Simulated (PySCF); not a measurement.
Molecule: SMILES C(=C\Cl)/Cl, C$_{2}$H$_{2}$Cl$_{2}$.

Numbering as in the mapped SMILES `[Cl:1]/[CH:2]=[CH:3]/[Cl:4]` (H(Xn): hydrogen on atom n).

Spin–spin couplings on one PBE0-D3(BJ)/def2-SVP geometry, PySCF, gas phase, non-relativistic, equivalent pairs averaged; isotopes 13C, 1H; functional B3LYP.

Reference values (Hz): 1J(C2,H(C2)) = 199.1 (measured; liquid or solution (compiled); T. W. Keal, PhD thesis, Durham 2005 (values of Maximoff, Peralta, Barone, Scuseria 2005)).

How do the couplings (Hz) change with the basis set? Times are CPU seconds on shared hosts with different chips, so compare them loosely. Far from the basis limit: pcJ-0, 6-31G*, def2-TZVP, cc-pVTZ.

Answers


```tsv
basis set	functions	1J(C2,H(C2))	abs. error	core-s
pcJ-0	66	184.2	14.9	5.8
6-31G*	68	201.3	2.2	3.5
pcJ-1	136	208.0	8.9	13
def2-TZVP	148	198.3	0.8	18
cc-pVTZ	156	187.9	11.2	11
pcJ-2	258	208.8	9.7	39
aug-cc-pVTZ-J	268	211.1	12.0	41
```

Errors compare magnitudes, without vibrational corrections. Closest: def2-TZVP; furthest: pcJ-0.

The Fermi-contact term samples the wavefunction at the nucleus, which is why sets with added tight s functions (names with J) are made for couplings. Agreement of an ordinary basis with the reference is then largely a cancellation of errors.

Hardware used for the timed runs behind this: one thread of Arm Neoverse N1 or Arm Neoverse V2 (where recorded). Some machines were shared with other jobs.
